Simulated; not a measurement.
TiOs (CsCl type, Pm-3m), DFT-PBE with PAW potentials, all energies at zero smearing, with the estimated change up to a 700 eV cutoff added, with one set of potentials and settings (totals compare only within such a set). Cell of 2 atoms (1 Ti, 1 Os): -13885.624 eV.

```tsv
element	reference phase	E (eV/atom)
Ti	P6/mmm, 3 atoms in the cell	-2499.6739
Os	P6_3/mmc, 2 atoms in the cell	-11384.5491
```

Formation energy per atom, worked out: (-13885.624 − 1×(-2499.6739) − 1×(-11384.5491))/2 = -0.700 eV/atom (-68 kJ per mol of atoms), at 0 K, without zero-point energy or fitted corrections.

Measured, for comparison: ΔH_f (eV/atom) -0.71 [room temperature; 298 K; as given in Amanda Wang, Ryan Kingsbury, Matthew McDermott et al., Scientific Reports (2021), doi:10.1038/s41598-021-94550-5] against -0.70. The calculation is for a static lattice.

The first step of the workflow began from a Materials Project structure, measured or hypothetical; the Crystallography Open Database files this formula in space group No. 221, but the cells were not matched. Its standing as an ambient phase is unchecked. Symmetry was held in the PBE relaxation; whether a distortion lowers the energy is not shown. The run is not spin-polarised. The references are the lowest solids computed at this level, not always the standard phases. Scalar-relativistic: spin–orbit coupling is off unless named, which matters more the heavier the elements.

Potentials: the later of the program's two PAW sets.
